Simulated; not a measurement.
# The cluster Li3S+: single points with varied inputs

How do the results and run time of the cluster Li3S+ respond when the settings are drawn wide?

Computed with an electronic-structure code, Gaussian basis. Level: the settings change from run to run.

## Step 1: The relaxed structure

The structure was relaxed beforehand with B3LYP-D4 in a triple-zeta def2 set.

4 atoms, charge 1, spin multiplicity 1.

Atoms are counted from 1 here; the program's logs count them from 0.

Bond lengths: Li1–S4 2.162 Å, Li2–S4 2.162 Å, Li3–S4 2.162 Å. Angles: Li1–S4–Li2 120.0°, Li1–S4–Li3 120.0°, Li2–S4–Li3 120.0°.

## Step 2: wPBEh/def2-TZVP

File in.yaml:

```yaml
crystal:
  periodic: [false, false, false]
  atoms:
    - {symbol: Li, position_ang: [-0.217346, -2.121801, 0.352783]}
    - {symbol: Li, position_ang: [1.946374, 0.827852, -0.446326]}
    - {symbol: Li, position_ang: [-1.729116, 1.294005, 0.092903]}
    - {symbol: S, position_ang: [0.000088, -0.000056, 0.000650]}
basis:
  gaussian: {orbitals: def2-TZVP}
total_charge: 1
hamiltonian: {xc: {name: wPBEh}}
scf: {omitted_lower_state_checks: [starts]}
output: {forces: true}
```

On the command line:

```bash
dft run in.yaml --threads 2 --pin off --events-out ev --progress --plain --max-ram 4352MiB
```

Standard output:

```text
Functional definition: wPBEh
  name "wPBEh"
  cite "Heyd, Scuseria & Ernzerhof, J. Chem. Phys. 118, 8207 (2003) doi:10.1063/1.1564060"
  cite "Krukau, Vydrov, Izmaylov & Scuseria, J. Chem. Phys. 125, 224106 (2006) doi:10.1063/1.2404663"
  cite "Heyd & Scuseria, J. Chem. Phys. 120, 7274 (2004) doi:10.1063/1.1668634"
  cite "Ernzerhof & Perdew, J. Chem. Phys. 109, 3313 (1998) doi:10.1063/1.476928"
  cite "Perdew, Burke & Ernzerhof, Phys. Rev. Lett. 77, 3865 (1996) doi:10.1103/PhysRevLett.77.3865"
  parent pbe
  parameter a = 0.25
  parameter omega = 0.11/bohr
  exchange = wpbe_x - a*pbe_x_sr(omega) + a*exact_x_sr(omega)
  correlation = pbe_c
these checks for a lower state are left out or cut short: starts
658 factors; their error is unknown
76 factors; integrals over basis functions are off by at most 1.2e-5 eV
mean field evaluation 1: about -11433.3497 eV, gradient 5.9e1 eV
mean field evaluation 2: about -11407.6131 eV, gradient 9.6e1 eV
mean field evaluation 4: about -11443.4177 eV, gradient 1.4e0 eV
mean field evaluation 8: about -11443.4486 eV, gradient 7.2e-2 eV
mean field evaluation 16: about -11443.4486 eV, gradient 1.2e-5 eV
mean field -11443.44860522 eV, -420.5389795938 hartree, gradient 1.2e-5 eV, S^2 0.000000; 0 other end points of the search recorded, 0 dependent functions left out
the calculation of the forces begins
reference -11443.44866736 eV, -420.5389818775 hartree; 12, 12 occupied and 67, 67 virtual orbitals, 658 factors
Total energy: -11443.44866736 eV, -420.5389818775 hartree
Atom 0 at    -0.217346    -2.121801     0.352783 Å, force     0.002660     0.025798    -0.004170 eV/Å
Atom 1 at     1.946374     0.827852    -0.446326 Å, force    -0.023801    -0.010253     0.005599 eV/Å
Atom 2 at    -1.729116     1.294005     0.092903 Å, force     0.021153    -0.015955    -0.000996 eV/Å
Atom 3 at     0.000088    -0.000056     0.000650 Å, force    -0.000012     0.000410    -0.000433 eV/Å
Dipole moment:    -0.000197     0.000128    -0.001451 e Å
Checks for a lower state left out: starts
```

It took 1.2 s on 2 threads of Arm Neoverse V1, shared host.

Largest force 0.027 eV/Å.

## Step 3: PBEsol/def2-mTZVPP

Options: charge +2, multiplicity 2, a point charge of 1.00 e beside it.

Edit in.yaml of step 2 so:

```diff
@@ -8,5 +8,6 @@
 basis:
-  gaussian: {orbitals: def2-TZVP}
-total_charge: 1
-hamiltonian: {xc: {name: wPBEh}}
+  gaussian: {orbitals: def2-mTZVPP, point_charges: [{charge: 1.00, position_ang: [6.685, -0.485, -0.144]}]}
+total_charge: 2
+magnetization: {spin_polarized: true, initial_magnetization: 1}
+hamiltonian: {xc: {name: PBEsol}}
 scf: {omitted_lower_state_checks: [starts]}
```

Same command.

Standard output:

```text
Functional definition: PBEsol
  name "PBEsol"
  cite "Perdew et al., Phys. Rev. Lett. 100, 136406 (2008) doi:10.1103/PhysRevLett.100.136406"
  cite "Perdew, Burke & Ernzerhof, Phys. Rev. Lett. 77, 3865 (1996) doi:10.1103/PhysRevLett.77.3865"
  parent pbesol
  exchange = pbesol_x
  correlation = pbesol_c
these checks for a lower state are left out or cut short: starts
647 factors; their error is unknown
mean field evaluation 1: about -11393.3268 eV, gradient 4.1e1 eV
mean field evaluation 2: about -11389.8537 eV, gradient 4.8e1 eV
mean field evaluation 4: about -11402.8181 eV, gradient 1.0e0 eV
mean field evaluation 8: about -11402.8157 eV, gradient 2.2e-2 eV
mean field -11402.81571580 eV, -419.0457484494 hartree, gradient 2.9e-5 eV, S^2 0.752142; 0 other end points of the search recorded, 0 dependent functions left out
the calculation of the forces begins
reference -11402.81574778 eV, -419.0457496250 hartree; 12, 11 occupied and 48, 49 virtual orbitals, 647 factors
Total energy: -11402.81574778 eV, -419.0457496250 hartree
Atom 0 at    -0.217346    -2.121801     0.352783 Å, force    -0.337840    -1.428357     0.242940 eV/Å
Atom 1 at     1.946374     0.827852    -0.446326 Å, force     0.706548     0.654205    -0.307536 eV/Å
Atom 2 at    -1.729116     1.294005     0.092903 Å, force    -1.281030     0.902252     0.062700 eV/Å
Atom 3 at     0.000088    -0.000056     0.000650 Å, force     0.212612    -0.020551    -0.013906 eV/Å
Dipole moment:    -0.089545     0.006353     0.003092 e Å
Checks for a lower state left out: starts
```

Wall time 1.4 s (2 threads of Arm Neoverse V1, shared host).

Largest force 1.568 eV/Å, ⟨S²⟩ 0.752.

## Step 4: PBE0-DH/def2-SVPD

This run has density fitting with def2-universal-jkfit, the search for lower states set to off.

File in.yaml:

```yaml
crystal:
  periodic: [false, false, false]
  atoms:
    - {symbol: Li, position_ang: [-0.217346, -2.121801, 0.352783]}
    - {symbol: Li, position_ang: [1.946374, 0.827852, -0.446326]}
    - {symbol: Li, position_ang: [-1.729116, 1.294005, 0.092903]}
    - {symbol: S, position_ang: [0.000088, -0.000056, 0.000650]}
basis:
  gaussian: {orbitals: def2-SVPD, fitting: {mean_field: def2-universal-jkfit}}
total_charge: 1
hamiltonian: {xc: {name: PBE0-DH}}
scf: {lower_state_search: off}
output: {forces: true}
```

Same command.

Standard output:

```text
Functional definition: PBE0-DH
  name "PBE0-DH"
  cite "Brémond & Adamo, J. Chem. Phys. 135, 024106 (2011) doi:10.1063/1.3604569"
  cite "Perdew, Burke & Ernzerhof, Phys. Rev. Lett. 77, 3865 (1996) doi:10.1103/PhysRevLett.77.3865"
  parameter a = 1/2
  parameter c = 1/8
  exchange = (1 - a)*pbe_x + a*exact_x
  correlation = (1 - c)*pbe_c + c*(mp2_os + mp2_ss)
these checks for a lower state are left out or cut short: starts, cluster_reference, orbital_swaps, neighbouring_geometries, increment
281 factors; integrals over basis functions are off by at most 7.7e-2 eV
mean field evaluation 1: about -11429.9724 eV, gradient 4.9e1 eV
mean field evaluation 2: about -11429.9732 eV, gradient 4.9e1 eV
mean field evaluation 4: about -11437.6150 eV, gradient 2.8e0 eV
mean field evaluation 8: about -11437.6412 eV, gradient 3.8e-2 eV
mean field evaluation 16: about -11437.6412 eV, gradient 5.2e-6 eV
mean field -11437.64116003 eV, -420.3255599193 hartree, gradient 5.2e-6 eV, S^2 0.000000; 0 other end points of the search recorded, 0 dependent functions left out
5 core orbitals not correlated: weight in the atoms' cores, before any rotation towards them, 1.000 or more for the frozen orbitals, at most 0.000 for the correlated occupied ones
reference -11437.64118915 eV, -420.3255609897 hartree; 7, 7 occupied and 51, 51 virtual orbitals, 281 factors
second order -5.50469038 eV of doubles, -0.00000000 eV of singles
the calculation of the forces begins
Total energy: -11438.32927545 eV, -420.3508476947 hartree
Atom 0 at    -0.217346    -2.121801     0.352783 Å, force    -0.005612    -0.054874     0.009186 eV/Å
Atom 1 at     1.946374     0.827852    -0.446326 Å, force     0.050298     0.021155    -0.011434 eV/Å
Atom 2 at    -1.729116     1.294005     0.092903 Å, force    -0.044713     0.033205     0.002505 eV/Å
Atom 3 at     0.000088    -0.000056     0.000650 Å, force     0.000027     0.000514    -0.000258 eV/Å
Dipole moment:    -0.000189     0.000131    -0.001403 e Å
Checks for a lower state left out: starts, cluster_reference, orbital_swaps, neighbouring_geometries, increment
```

Run time: 2.1 s. Hardware: 2 threads of Arm Neoverse V1, shared host.

Largest force 0.056 eV/Å.

## Step 5: r2SCAN50/def2-TZVP

This run has multiplicity 3.

Edit in.yaml of step 4 so:

```diff
@@ -8,6 +8,6 @@
 basis:
-  gaussian: {orbitals: def2-SVPD, fitting: {mean_field: def2-universal-jkfit}}
+  gaussian: {orbitals: def2-TZVP}
 total_charge: 1
-hamiltonian: {xc: {name: PBE0-DH}}
-scf: {lower_state_search: off}
+magnetization: {spin_polarized: true, initial_magnetization: 2}
+hamiltonian: {xc: {name: r2SCAN50}}
 output: {forces: true}
```

Launched as before.

Standard output:

```text
Functional definition: r2SCAN50
  name "r2SCAN50"
  cite "Bursch, Neugebauer, Ehlert & Grimme, J. Chem. Phys. 156, 134105 (2022) doi:10.1063/5.0086040"
  cite "Furness, Kaplan, Ning, Perdew & Sun, J. Phys. Chem. Lett. 11, 8208 (2020) doi:10.1021/acs.jpclett.0c02405"
  cite "Furness, Kaplan, Ning, Perdew & Sun, J. Phys. Chem. Lett. 11, 9248 (2020) doi:10.1021/acs.jpclett.0c03077"
  parent r2scan
  parameter a = 0.5
  parameter k0 = 0.174
  parameter k1 = 0.065
  parameter a1 = 4.9479
  exchange = (1 - a)*r2scan_x(k0 = k0, k1 = k1, a1 = a1) + a*exact_x
  correlation = r2scan_c
681 factors; their error is unknown
mean field evaluation 1: about -11439.5237 eV, gradient 2.4e1 eV
mean field evaluation 2: about -11441.7236 eV, gradient 1.6e1 eV
mean field evaluation 4: about -11442.8161 eV, gradient 3.0e-1 eV
mean field evaluation 8: about -11442.8707 eV, gradient 4.7e-3 eV
mean field evaluation 16: about -11442.8707 eV, gradient 7.1e-5 eV
mean field evaluation 32: about -11442.8629 eV, gradient 8.6e-1 eV
mean field -11442.87071952 eV, -420.5177426860 hartree, gradient 3.1e-5 eV, S^2 2.007696; 6 other end points of the search recorded, 0 dependent functions left out
the calculation of the forces begins
reference -11442.87073826 eV, -420.5177433749 hartree; 13, 11 occupied and 66, 68 virtual orbitals, 681 factors
Total energy: -11442.87073826 eV, -420.5177433749 hartree
Atom 0 at    -0.217346    -2.121801     0.352783 Å, force    -0.103798    -1.013039     0.168247 eV/Å
Atom 1 at     1.946374     0.827852    -0.446326 Å, force     0.929185     0.395323    -0.213270 eV/Å
Atom 2 at    -1.729116     1.294005     0.092903 Å, force    -0.825496     0.617865     0.044158 eV/Å
Atom 3 at     0.000088    -0.000056     0.000650 Å, force     0.000108    -0.000150     0.000865 eV/Å
Dipole moment:    -0.000109    -0.000628    -0.000202 e Å
```

It took 9 s on 2 threads of Arm Neoverse V1, shared host.

Largest force 1.032 eV/Å, ⟨S²⟩ 2.008.

## Step 6: SPW92/6-31G

This run has finite nuclei, the search for lower states set to off.

Edit in.yaml of step 5 so:

```diff
@@ -8,6 +8,6 @@
 basis:
-  gaussian: {orbitals: def2-TZVP}
+  gaussian: {orbitals: 6-31G, nuclear_model: gaussian}
 total_charge: 1
-magnetization: {spin_polarized: true, initial_magnetization: 2}
-hamiltonian: {xc: {name: r2SCAN50}}
+hamiltonian: {xc: {name: SPW92}}
+scf: {lower_state_search: off}
 output: {forces: true}
```

Same command.

Standard output:

```text
Functional definition: SPW92
  name "SPW92"
  cite "Dirac, Proc. Camb. Phil. Soc. 26, 376 (1930) doi:10.1017/S0305004100016108"
  cite "Slater, Phys. Rev. 81, 385 (1951) doi:10.1103/PhysRev.81.385"
  cite "Perdew & Wang, Phys. Rev. B 45, 13244 (1992) doi:10.1103/PhysRevB.45.13244"
  exchange = slater_x
  correlation = pw_c
these checks for a lower state are left out or cut short: stability, starts, cluster_reference, orbital_swaps, neighbouring_geometries, increment
503 factors; their error is unknown
mean field evaluation 1: about -11386.1280 eV, gradient 5.5e1 eV
mean field evaluation 2: about -11314.5780 eV, gradient 1.1e2 eV
mean field evaluation 4: about -11398.1580 eV, gradient 1.9e0 eV
mean field evaluation 8: about -11398.1718 eV, gradient 5.7e-2 eV
mean field evaluation 16: about -11398.1365 eV, gradient 4.6e-6 eV
mean field -11398.13654345 eV, -418.8737920372 hartree, gradient 4.6e-6 eV, S^2 0.000000; 0 other end points of the search recorded, 0 dependent functions left out
the calculation of the forces begins
reference -11398.13660939 eV, -418.8737944605 hartree; 12, 12 occupied and 28, 28 virtual orbitals, 503 factors
Total energy: -11398.13660939 eV, -418.8737944605 hartree
Atom 0 at    -0.217346    -2.121801     0.352783 Å, force    -0.015936    -0.155760     0.026031 eV/Å
Atom 1 at     1.946374     0.827852    -0.446326 Å, force     0.142847     0.060575    -0.032592 eV/Å
Atom 2 at    -1.729116     1.294005     0.092903 Å, force    -0.126900     0.094786     0.006982 eV/Å
Atom 3 at     0.000088    -0.000056     0.000650 Å, force    -0.000011     0.000399    -0.000421 eV/Å
Dipole moment:    -0.000204     0.000110    -0.001489 e Å
Checks for a lower state left out: stability, starts, cluster_reference, orbital_swaps, neighbouring_geometries, increment
```

Wall time 0.35 s (2 threads of Arm Neoverse V1, shared host).

Largest force 0.159 eV/Å.

## Step 7: B97M-V/STO-3G

This run has atoms shaken by 0.08 Å.

File in.yaml:

```yaml
crystal:
  periodic: [false, false, false]
  atoms:
    - {symbol: Li, position_ang: [-0.266076, -2.037366, 0.322181]}
    - {symbol: Li, position_ang: [2.061871, 0.887111, -0.342217]}
    - {symbol: Li, position_ang: [-1.782019, 1.271674, 0.103440]}
    - {symbol: S, position_ang: [-0.056791, -0.080202, -0.072702]}
basis:
  gaussian: {orbitals: STO-3G}
total_charge: 1
hamiltonian: {xc: {name: B97M-V}}
scf: {omitted_lower_state_checks: [starts]}
```

Launched as before.

Standard output:

```text
Functional definition: B97M-V
  name "B97M-V"
  cite "Mardirossian & Head-Gordon, J. Chem. Phys. 142, 074111 (2015) doi:10.1063/1.4907719"
  cite "Becke, J. Chem. Phys. 107, 8554 (1997) doi:10.1063/1.475007"
  cite "Vydrov & Van Voorhis, J. Chem. Phys. 133, 244103 (2010) doi:10.1063/1.3521275"
  # Of w^i u^j: cxij and so on, Table III.
  parameter cx00 = 1.000
  parameter cx01 = 1.308
  parameter cx02 = 1.901
  parameter cx10 = 0.416
  parameter cx11 = 3.070
  parameter css00 = 1.000
  parameter css02 = -1.855
  parameter css10 = -5.668
  parameter css32 = -20.497
  parameter css42 = -20.364
  parameter cos00 = 1.000
  parameter cos01 = 1.573
  parameter cos03 = -6.298
  parameter cos10 = 2.535
  parameter cos32 = -6.427
  parameter b = 6.0
  parameter c = 0.01
  gx(w, u) = cx00 + cx01*u + cx02*u^2 + (cx10 + cx11*u)*w
  gss(w, u) = css00 + css02*u^2 + css10*w + (css32*w^3 + css42*w^4)*u^2
  gos(w, u) = cos00 + cos01*u + cos03*u^3 + cos10*w + cos32*w^3*u^2
  exchange = spin_sum(e_x_unif_s*gx(b97_w, b97_u_x))
  correlation = spin_sum(e_c_pw_mod_same_spin*gss(b97_w, b97_u_same))
      + integral(e_c_pw_mod_opposite_spin*gos(b97_w_opposite, b97_u_opposite)) + vv10(b, c)
these checks for a lower state are left out or cut short: starts
276 factors; integrals over basis functions are off by at most 1.0e-3 eV
mean field evaluation 1: about -11316.4369 eV, gradient 3.0e1 eV
mean field evaluation 2: about -11277.8805 eV, gradient 8.5e1 eV
mean field evaluation 4: about -11321.7062 eV, gradient 9.7e-1 eV
mean field evaluation 8: about -11321.6995 eV, gradient 7.6e-2 eV
mean field -11321.69949808 eV, -416.0647824308 hartree, gradient 2.9e-5 eV, S^2 0.000000; 0 other end points of the search recorded, 0 dependent functions left out
reference -11321.69957504 eV, -416.0647852593 hartree; 12, 12 occupied and 12, 12 virtual orbitals, 276 factors
Total energy: -11321.69957504 eV, -416.0647852593 hartree
Checks for a lower state left out: starts
```

Run time: 2.1 s. Hardware: 2 threads of Arm Neoverse V1, shared host.

## Step 8: B3LYP5/def2-mTZVP

Set apart from the defaults: charge 0, multiplicity 2.

File in.yaml:

```yaml
crystal:
  periodic: [false, false, false]
  atoms:
    - {symbol: Li, position_ang: [-0.217346, -2.121801, 0.352783]}
    - {symbol: Li, position_ang: [1.946374, 0.827852, -0.446326]}
    - {symbol: Li, position_ang: [-1.729116, 1.294005, 0.092903]}
    - {symbol: S, position_ang: [0.000088, -0.000056, 0.000650]}
basis:
  gaussian: {orbitals: def2-mTZVP}
magnetization: {spin_polarized: true, initial_magnetization: 1}
hamiltonian: {xc: {name: B3LYP5}}
scf: {omitted_lower_state_checks: [starts]}
output: {forces: true}
```

The command is unchanged.

Standard output:

```text
Functional definition: B3LYP5
  name "B3LYP5"
  cite "Stephens, Devlin, Chabalowski & Frisch, J. Phys. Chem. 98, 11623 (1994) doi:10.1021/j100096a001"
  cite "Becke, Phys. Rev. A 38, 3098 (1988) doi:10.1103/PhysRevA.38.3098"
  cite "Lee, Yang & Parr, Phys. Rev. B 37, 785 (1988) doi:10.1103/PhysRevB.37.785"
  cite "Vosko, Wilk & Nusair, Can. J. Phys. 58, 1200 (1980) doi:10.1139/p80-159"
  parameter a0 = 0.2
  parameter ax = 0.72
  parameter ac = 0.81
  exchange = (1 - a0 - ax)*slater_x + ax*b88_x + a0*exact_x
  correlation = (1 - ac)*vwn5_c + ac*lyp_c
these checks for a lower state are left out or cut short: starts
498 factors; integrals over basis functions are off by at most 1.0e-4 eV
mean field evaluation 1: about -11445.4103 eV, gradient 2.5e1 eV
mean field evaluation 2: about -11415.0328 eV, gradient 5.9e1 eV
mean field evaluation 4: about -11449.9473 eV, gradient 5.9e-1 eV
mean field evaluation 8: about -11450.0408 eV, gradient 1.4e-2 eV
mean field evaluation 16: about -11450.0408 eV, gradient 6.8e-5 eV
mean field -11450.04082123 eV, -420.7812390637 hartree, gradient 8.4e-6 eV, S^2 0.750724; 0 other end points of the search recorded, 0 dependent functions left out
the calculation of the forces begins
reference -11450.04102525 eV, -420.7812465613 hartree; 13, 12 occupied and 33, 34 virtual orbitals, 498 factors
Total energy: -11450.04102525 eV, -420.7812465613 hartree
Atom 0 at    -0.217346    -2.121801     0.352783 Å, force    -0.003128    -0.030400     0.004957 eV/Å
Atom 1 at     1.946374     0.827852    -0.446326 Å, force     0.027816     0.011828    -0.006478 eV/Å
Atom 2 at    -1.729116     1.294005     0.092903 Å, force    -0.024740     0.018493     0.001233 eV/Å
Atom 3 at     0.000088    -0.000056     0.000650 Å, force     0.000052     0.000079     0.000288 eV/Å
Dipole moment:    -0.000150    -0.000428    -0.000655 e Å
Checks for a lower state left out: starts
```

Wall time 1.8 s (2 threads of Arm Neoverse V1, shared host).

Largest force 0.031 eV/Å, dipole 0.00 D, ⟨S²⟩ 0.751.

## Step 9: B3LYP5/cc-pVDZ

Edit in.yaml of step 8 so:

```diff
@@ -8,6 +8,5 @@
 basis:
-  gaussian: {orbitals: def2-mTZVP}
-magnetization: {spin_polarized: true, initial_magnetization: 1}
+  gaussian: {orbitals: cc-pVDZ}
+total_charge: 1
 hamiltonian: {xc: {name: B3LYP5}}
 scf: {omitted_lower_state_checks: [starts]}
-output: {forces: true}
```

Same command.

Standard output:

```text
Functional definition: B3LYP5
  name "B3LYP5"
  cite "Stephens, Devlin, Chabalowski & Frisch, J. Phys. Chem. 98, 11623 (1994) doi:10.1021/j100096a001"
  cite "Becke, Phys. Rev. A 38, 3098 (1988) doi:10.1103/PhysRevA.38.3098"
  cite "Lee, Yang & Parr, Phys. Rev. B 37, 785 (1988) doi:10.1103/PhysRevB.37.785"
  cite "Vosko, Wilk & Nusair, Can. J. Phys. 58, 1200 (1980) doi:10.1139/p80-159"
  parameter a0 = 0.2
  parameter ax = 0.72
  parameter ac = 0.81
  exchange = (1 - a0 - ax)*slater_x + ax*b88_x + a0*exact_x
  correlation = (1 - ac)*vwn5_c + ac*lyp_c
these checks for a lower state are left out or cut short: starts
654 factors; their error is unknown
mean field evaluation 1: about -11436.0731 eV, gradient 5.4e1 eV
mean field evaluation 2: about -11407.6491 eV, gradient 9.4e1 eV
mean field evaluation 4: about -11446.3476 eV, gradient 5.5e-1 eV
mean field evaluation 8: about -11446.3522 eV, gradient 1.0e-2 eV
mean field -11446.35224749 eV, -420.6456864791 hartree, gradient 3.5e-5 eV, S^2 0.000000; 0 other end points of the search recorded, 0 dependent functions left out
reference -11446.35264354 eV, -420.6457010337 hartree; 12, 12 occupied and 48, 48 virtual orbitals, 654 factors
Total energy: -11446.35264354 eV, -420.6457010337 hartree
Checks for a lower state left out: starts
```

Wall time 0.95 s (2 threads of Arm Neoverse V1, shared host).

## Step 10: PBEsol/cc-pVDZ

This run has unrestricted orbitals, density fitting with def2-universal-jkfit.

Edit in.yaml of step 9 so:

```diff
@@ -8,5 +8,7 @@
 basis:
-  gaussian: {orbitals: cc-pVDZ}
+  gaussian: {orbitals: cc-pVDZ, fitting: {mean_field: def2-universal-jkfit}}
 total_charge: 1
-hamiltonian: {xc: {name: B3LYP5}}
+magnetization: {spin_polarized: true, initial_magnetization: 0}
+hamiltonian: {xc: {name: PBEsol}}
 scf: {omitted_lower_state_checks: [starts]}
+output: {forces: true}
```

Same command.

Standard output:

```text
Functional definition: PBEsol
  name "PBEsol"
  cite "Perdew et al., Phys. Rev. Lett. 100, 136406 (2008) doi:10.1103/PhysRevLett.100.136406"
  cite "Perdew, Burke & Ernzerhof, Phys. Rev. Lett. 77, 3865 (1996) doi:10.1103/PhysRevLett.77.3865"
  parent pbesol
  exchange = pbesol_x
  correlation = pbesol_c
these checks for a lower state are left out or cut short: starts
281 factors; integrals over basis functions are off by at most 2.0e-1 eV
mean field evaluation 1: about -11407.1300 eV, gradient 4.0e1 eV
mean field evaluation 2: about -11334.3850 eV, gradient 7.6e1 eV
mean field evaluation 4: about -11418.7585 eV, gradient 1.4e0 eV
mean field evaluation 8: about -11418.7728 eV, gradient 1.0e-2 eV
mean field -11418.77278986 eV, -419.6321601050 hartree, gradient 5.4e-5 eV, S^2 0.000000; 0 other end points of the search recorded, 0 dependent functions left out
the calculation of the forces begins
reference -11418.77291764 eV, -419.6321648010 hartree; 12, 12 occupied and 48, 48 virtual orbitals, 281 factors
Total energy: -11418.77291764 eV, -419.6321648010 hartree
Atom 0 at    -0.217346    -2.121801     0.352783 Å, force    -0.026555    -0.259226     0.043092 eV/Å
Atom 1 at     1.946374     0.827852    -0.446326 Å, force     0.237680     0.100995    -0.054497 eV/Å
Atom 2 at    -1.729116     1.294005     0.092903 Å, force    -0.211172     0.157922     0.011354 eV/Å
Atom 3 at     0.000088    -0.000056     0.000650 Å, force     0.000047     0.000309     0.000052 eV/Å
Dipole moment:    -0.000184     0.000119    -0.001357 e Å
Checks for a lower state left out: starts
```

Run time: 1.4 s. Hardware: 2 threads of Arm Neoverse V1, shared host.

Largest force 0.264 eV/Å, ⟨S²⟩ 0.000.

(Continued in part 2 of 2.)
